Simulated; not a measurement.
In PBE+D3(BJ) (plane waves, PAW), Ru in the hcp (Mg type) structure (P6_3/mmc) relaxes to a = 2.698 Å, c = 4.265 Å. Ru has 12 nearest neighbours from 2.64 Å (anticuboctahedral).

Electronic character: metallic (no gap).

Measured, for comparison: V (Å³/atom) 13.45 [static lattice; 0 K; as given in K. Lejaeghere, V. Van Speybroeck, G. Van Oost et al., Critical reviews in solid state and materials sciences (2013), arXiv:1204.2733] against 13.45. The calculation is for a static lattice.

The PBE+D3(BJ) relaxation kept the symmetry of its start. The run is not spin-polarised. The pairwise dispersion correction was not fitted to metals. Axis ratios of metals converge slowly with the k-mesh, so a and c are less sure than the volume. Scalar-relativistic: spin–orbit coupling is off unless named, which matters more the heavier the elements.

Potentials: the earlier of the program's two PAW sets.
